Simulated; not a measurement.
# NaO+ (singlet): one geometry, many settings at distance O1–Na2 = 3.136 Å

Aim: run NaO+ (singlet) at one geometry under a spread of methods and options, and see what each costs and gives.

Method: the settings change from run to run; program: unnamed code, Gaussian basis.

69 further runs of the same task are left out: 45 for a known fault of the program, 18 that didn't finish, 6 set aside as unsound or not needed. Runs told in other sessions of the task aren't counted.

**1. The geometry**

The geometry derives from a PBE0/def2-TZVP stationary point (not a proven minimum). One bond is set to the value named and the two fragments are kept rigid.

2 atoms, charge 1, spin multiplicity 1.

Atoms are counted from 1 here; the program's logs count them from 0.

No contacts short enough for the rule that draws bonds.

**2. CCSD on RHF/STO-3G**

Contents of in.yaml:

```yaml
crystal:
  periodic: [false, false, false]
  atoms:
    - {symbol: O, position_ang: [0.000000, 0.000000, 0.000000]}
    - {symbol: Na, position_ang: [0.000000, 0.000000, 3.136000]}
basis:
  gaussian: {orbitals: STO-3G, point_charges: [{charge: 1.00, position_ang: [3.125, -0.281, 0.562]}]}
total_charge: 1
magnetization: {spin_polarized: false}
hamiltonian: {pseudopotentials: {relativity: none}}
correlation: {method: ccsd, electrons: outside_noble_gas, diis_vectors: 2}
output: {forces: true}
```

On the command line:

```
$ dft run in.yaml --threads 1 --pin off --events-out ev --progress --plain --max-ram 2393MiB
```

Standard output (excerpt; [...] marks lines left out):

```text
Functional definition: HF
  name "HF"
  cite "Fock, Z. Phys. 61, 126 (1930) doi:10.1007/BF01340294"
  parent pbe
[...]
148 factors; integrals over basis functions are off by at most 4.5e-5 eV
[...]
mean field -6349.06778972 eV, -233.3239377195 hartree, gradient 5.6e-6 eV, S^2 0.000000; 11 other end points of the search recorded, 0 dependent functions left out; unrestricted orbitals would lower it
determinant -6349.06778972 eV, -233.3239377195 hartree, with singles and doubles -6349.86844271 eV, -233.3533611742 hartree
determinant -6348.87326431 eV, -233.3167890425 hartree, with singles and doubles -6349.88213129 eV, -233.3538642203 hartree
determinant -6348.79151028 eV, -233.3137846375 hartree, with singles and doubles -6349.79851494 eV, -233.3507913761 hartree
determinant -6349.06778972 eV, -233.3239377195 hartree, with singles and doubles -6350.28838125 eV, -233.3687936308 hartree
determinant -6348.87326431 eV, -233.3167890425 hartree, with singles and doubles -6350.11959003 eV, -233.3625906680 hartree
determinant -6348.79151028 eV, -233.3137846375 hartree, with singles and doubles -6350.12088117 eV, -233.3626381163 hartree
[...]
unrestricted determinant -6351.55429630 eV, -233.4153151509 hartree, S^2 0.9996
6 core orbitals not correlated: weight in the atoms' cores, before any rotation towards them, 1.000 or more for the frozen orbitals, at most 0.000 for the correlated occupied ones
reference -6349.06778972 eV, -233.3239377195 hartree; 3, 3 occupied and 5, 5 virtual orbitals, 148 factors
second order -0.39227076 eV of doubles, -0.00000000 eV of singles
cycle   1  -1.22059268 eV  change   -1.2e-6 eV  update   3.4e-6
[...]
cycle  21  -1.22060162 eV  change   -1.4e-8 eV  update   3.4e-8
[...]
WARN: the method's energy lies above the unrestricted determinant's, so it is not that of the lowest state
Total energy: -6350.28839134 eV, -233.3687940016 hartree
Atom 0 at     0.000000     0.000000     0.000000 Å, force     0.018490    -0.001663     0.263034 eV/Å
Atom 1 at     0.000000     0.000000     3.136000 Å, force    -0.661014     0.059438     0.284755 eV/Å
Dipole moment:    -0.006680     0.000601     1.307966 e Å
```

It took 0.57 s on 1 thread of Arm Neoverse V1, shared host.

From the report: correlation -1.2206 eV; T1 0.001; largest double amplitude 0.47. The report marks this result as in doubt.

**3. CCSD(T) on UHF/cc-pVDZ**

Contents of in.yaml:

```yaml
crystal:
  periodic: [false, false, false]
  atoms:
    - {symbol: O, position_ang: [0.000000, 0.000000, 0.000000]}
    - {symbol: Na, position_ang: [0.000000, 0.000000, 3.136000]}
basis:
  gaussian: {orbitals: cc-pVDZ}
total_charge: 1
magnetization: {spin_polarized: true, initial_magnetization: 0}
correlation: {method: ccsd_t, electrons: valence}
output: {forces: true}
```

The command is unchanged.

Standard output (excerpt; [...] marks lines left out):

```text
Functional definition: HF
  name "HF"
  cite "Fock, Z. Phys. 61, 126 (1930) doi:10.1007/BF01340294"
  parent pbe
[...]
294 factors; integrals over basis functions are off by at most 8.0e-4 eV
[...]
mean field -6433.71723029 eV, -236.4347472829 hartree, gradient 9.9e-7 eV, S^2 1.005240; 14 other end points of the search recorded, 0 dependent functions left out
determinant -6433.71723029 eV, -236.4347472829 hartree, with singles and doubles -6437.32331758 eV, -236.5672685464 hartree
determinant -6433.50804700 eV, -236.4270599389 hartree, with singles and doubles -6437.08524373 eV, -236.5585194942 hartree
determinant -6431.27328385 eV, -236.3449339078 hartree, with singles and doubles -6435.49419054 eV, -236.5000493676 hartree
determinant -6430.91052086 eV, -236.3316026140 hartree, with singles and doubles -6435.18742912 eV, -236.4887760936 hartree
[...]
2 core orbitals not correlated: weight in the atoms' cores, before any rotation towards them, 1.000 or more for the frozen orbitals, at most 0.000 for the correlated occupied ones
reference -6433.71723029 eV, -236.4347472829 hartree; 7, 7 occupied and 23, 23 virtual orbitals, 294 factors
second order -2.80071644 eV of doubles, -0.00000000 eV of singles
cycle   1  -3.63975529 eV  change   -1.7e-6 eV  update   2.6e-6
[...]
cycle   6  -3.63975814 eV  change   -7.6e-8 eV  update   7.8e-8
perturbative correction -0.30002281 eV, -0.0110256349 hartree
WARN: the results are in doubt because among natural orbitals full CI differs from the method by +2.246 eV
[...]
Total energy: -6437.65701124 eV, -236.5795315623 hartree
Atom 0 at     0.000000     0.000000     0.000000 Å, force    -0.000000     0.000000     0.211317 eV/Å
Atom 1 at     0.000000     0.000000     3.136000 Å, force    -0.000000    -0.000000    -0.211317 eV/Å
Dipole moment:     0.000000     0.000000     1.220798 e Å
In doubt: among natural orbitals full CI differs from the method by +2.246 eV
```

It took 4.4 s on 1 thread of Arm Neoverse V1, shared host.

From the report: ⟨S²⟩ of the determinant 1.005 (pure singlet: 0.00); correlation -3.9398 eV; T1 0.005; largest double amplitude 0.27. The determinant of CCSD(T) (⟨S²⟩ 1.01) is far from a pure spin state, so its energy mixes those of several spin states; high orders of coupled cluster remove much of that, low ones don't. The program marks this result as in doubt; its last lines say why.

**4. CCSDT(Q)/cc-pVDZ**

Contents of in.yaml:

```yaml
crystal:
  periodic: [false, false, false]
  atoms:
    - {symbol: O, position_ang: [0.000000, 0.000000, 0.000000]}
    - {symbol: Na, position_ang: [0.000000, 0.000000, 3.136000]}
basis:
  gaussian: {orbitals: cc-pVDZ, fitting: {mean_field: def2-universal-jkfit}}
total_charge: 1
magnetization: {spin_polarized: false}
hamiltonian: {xc: {name: PBE0}}
correlation: {method: ccsdt_q, electrons: valence}
scf: {omitted_lower_state_checks: [cluster_reference]}
```

The command is unchanged.

Standard output (excerpt; [...] marks lines left out):

```text
Functional definition: PBE0
  name "PBE0"
  cite "Adamo & Barone, J. Chem. Phys. 110, 6158 (1999) doi:10.1063/1.478522"
  cite "Perdew, Burke & Ernzerhof, Phys. Rev. Lett. 77, 3865 (1996) doi:10.1103/PhysRevLett.77.3865"
  parent pbe
[...]
189 factors; integrals over basis functions are off by at most 2.0e-1 eV
[...]
mean field -6445.69733487 eV, -236.8750080060 hartree, gradient 1.1e-6 eV, S^2 0.000000; 2 other end points of the search recorded, 0 dependent functions left out; unrestricted orbitals would lower it
2 core orbitals not correlated: weight in the atoms' cores, before any rotation towards them, 1.000 or more for the frozen orbitals, at most 0.000 for the correlated occupied ones
reference -6431.18521102 eV, -236.3416972912 hartree; 7, 7 occupied and 23, 23 virtual orbitals, 189 factors
second order -3.36735309 eV of doubles, -0.06504229 eV of singles
cycle   1  -3.83860921 eV  change   -4.1e-1 eV  update   4.9e-2
[...]
cycle  36  -4.67247372 eV  change   -2.9e-7 eV  update   1.2e-7
perturbative correction -0.00958163 eV, -0.0003521184 hartree
WARN: these amplitudes may be one of several solutions (largest doubles amplitude 0.91, level shift 0.00 eV)
Total energy: -6435.86726638 eV, -236.5137596518 hartree
Checks for a lower state left out: cluster_reference
```

Wall time 7 s (1 thread of Arm Neoverse V1, shared host).

From the report: correlation -4.6821 eV; T1 0.006; largest double amplitude 0.91. The orbitals are Kohn-Sham ones, so correlation energy and T1 don't compare with those on Hartree-Fock orbitals. The report flags that the cluster equations may have other roots.

**5. BCCD on UHF/pcseg-2**

Contents of in.yaml:

```yaml
crystal:
  periodic: [false, false, false]
  atoms:
    - {symbol: O, position_ang: [0.000000, 0.000000, 0.000000]}
    - {symbol: Na, position_ang: [0.000000, 0.000000, 3.136000]}
basis:
  gaussian: {orbitals: pcseg-2}
total_charge: 1
magnetization: {spin_polarized: true, initial_magnetization: 0}
correlation: {method: bccd, electrons: valence}
output: {forces: true}
```

Launched as before.

Standard output (excerpt; [...] marks lines left out):

```text
Functional definition: HF
  name "HF"
  cite "Fock, Z. Phys. 61, 126 (1930) doi:10.1007/BF01340294"
  parent pbe
[...]
345 factors; integrals over basis functions are off by at most 1.0e-3 eV
[...]
mean field -6434.04817554 eV, -236.4469092965 hartree, gradient 6.9e-7 eV, S^2 1.008252; 12 other end points of the search recorded, 0 dependent functions left out
determinant -6434.04817554 eV, -236.4469092965 hartree, with singles and doubles -6438.97566437 eV, -236.6279911710 hartree
determinant -6433.86901107 eV, -236.4403251238 hartree, with singles and doubles -6438.79661686 eV, -236.6214112966 hartree
determinant -6431.23199613 eV, -236.3434166120 hartree, with singles and doubles -6437.01093445 eV, -236.5557886783 hartree
determinant -6434.04817554 eV, -236.4469092965 hartree, with singles and doubles -6438.99030585 eV, -236.6285292355 hartree
determinant -6433.86901107 eV, -236.4403251238 hartree, with singles and doubles -6438.79771510 eV, -236.6214516561 hartree
2 core orbitals not correlated: weight in the atoms' cores, before any rotation towards them, 1.000 or more for the frozen orbitals, at most 0.000 for the correlated occupied ones
reference -6434.04817554 eV, -236.4469092965 hartree; 7, 7 occupied and 40, 40 virtual orbitals, 345 factors
second order -4.12870816 eV of doubles, -0.00000000 eV of singles
cycle   1  -4.93929077 eV  change    2.8e-3 eV  update   2.0e-3
[...]
cycle  14  -4.94752058 eV  change    6.0e-8 eV  update   6.2e-8
WARN: the results are in doubt because among natural orbitals full CI differs from the method by +1.279 eV
[...]
Total energy: -6438.99569612 eV, -236.6287273244 hartree
Atom 0 at     0.000000     0.000000     0.000000 Å, force     0.000000    -0.000000     0.176178 eV/Å
Atom 1 at     0.000000     0.000000     3.136000 Å, force    -0.000000     0.000000    -0.176178 eV/Å
Dipole moment:    -0.000000    -0.000000     1.248937 e Å
In doubt: among natural orbitals full CI differs from the method by +1.279 eV
```

Wall time 12 s (1 thread of Arm Neoverse V1, shared host).

From the report: ⟨S²⟩ of the determinant 1.008 (pure singlet: 0.00); correlation -4.9475 eV; largest double amplitude 0.17. The determinant of BCCD (⟨S²⟩ 1.01) is far from a pure spin state, so its energy mixes those of several spin states; that is harmless only where they are near-degenerate. Mind the lines of doubt at the end of the log.

**6. CCSD/6-31++G****

Contents of in.yaml:

```yaml
crystal:
  periodic: [false, false, false]
  atoms:
    - {symbol: O, position_ang: [0.000000, 0.000000, 0.000000]}
    - {symbol: Na, position_ang: [0.000000, 0.000000, 3.136000]}
basis:
  gaussian: {orbitals: "6-31++G**"}
total_charge: 1
magnetization: {spin_polarized: true, initial_magnetization: 0}
hamiltonian: {xc: {name: PBE0}}
correlation: {method: ccsd, electrons: all}
```

The command is unchanged.

Standard output (excerpt; [...] marks lines left out):

```text
Functional definition: PBE0
  name "PBE0"
  cite "Adamo & Barone, J. Chem. Phys. 110, 6158 (1999) doi:10.1063/1.478522"
  cite "Perdew, Burke & Ernzerhof, Phys. Rev. Lett. 77, 3865 (1996) doi:10.1103/PhysRevLett.77.3865"
  parent pbe
[...]
356 factors; integrals over basis functions are off by at most 4.0e-4 eV
[...]
mean field -6447.45218612 eV, -236.9394976000 hartree, gradient 7.5e-7 eV, S^2 1.002801; 8 other end points of the search recorded, 0 dependent functions left out
reference -6433.06167133 eV, -236.4106559355 hartree; 9, 9 occupied and 33, 33 virtual orbitals, 356 factors
second order -2.83871133 eV of doubles, -0.08717083 eV of singles
cycle   1  -3.23335657 eV  change   -3.1e-1 eV  update   4.1e-2
[...]
cycle  15  -3.75916176 eV  change    6.8e-8 eV  update   3.1e-6
WARN: the results are in doubt because among natural orbitals full CI differs from the method by +1.957 eV
Total energy: -6436.82083309 eV, -236.5488025821 hartree
In doubt: among natural orbitals full CI differs from the method by +1.957 eV
```

Wall time 7 s (1 thread of Arm Neoverse V1, shared host).

From the report: ⟨S²⟩ of the determinant 1.003 (pure singlet: 0.00); correlation -3.7592 eV; T1 0.006; largest double amplitude 0.25. The determinant of CCSD (⟨S²⟩ 1.00) is far from a pure spin state, so its energy mixes those of several spin states; that is harmless only where they are near-degenerate. The orbitals are Kohn-Sham ones, so correlation energy and T1 don't compare with those on Hartree-Fock orbitals. The program marks this result as in doubt; its last lines say why.

**7. The runs in one table**

 † marks a result that the program doubts.

```
                                       level         correlated  functions  energy (eV)    time
CCSD on RHF/STO-3G (beside a point charge) †  outside noble gas         14   -6350.2884  0.57 s
                    CCSD(T) on UHF/cc-pVDZ †            valence         32   -6437.6570   4.4 s
       CCSDT(Q)/cc-pVDZ (on PBE0 orbitals) †            valence         32   -6435.8673     7 s
                       BCCD on UHF/pcseg-2 †            valence         49   -6438.9957    12 s
         CCSD/6-31++G** (on PBE0 orbitals) †                all         42   -6436.8208     7 s
```

**8. Summary of results**

| quantity | value |
| --- | --- |
| runs | 5 |
| quickest | CCSD on RHF/STO-3G (beside a point charge) †, 0.57 s |
| slowest | BCCD on UHF/pcseg-2 †, 12 s |

What this shows: Total energies in different bases, with other cores or another treatment of relativity can't be set against each other. BCCD on UHF/pcseg-2 † took 21 times as long as CCSD on RHF/STO-3G (beside a point charge) †; the jobs differ in more than the method.
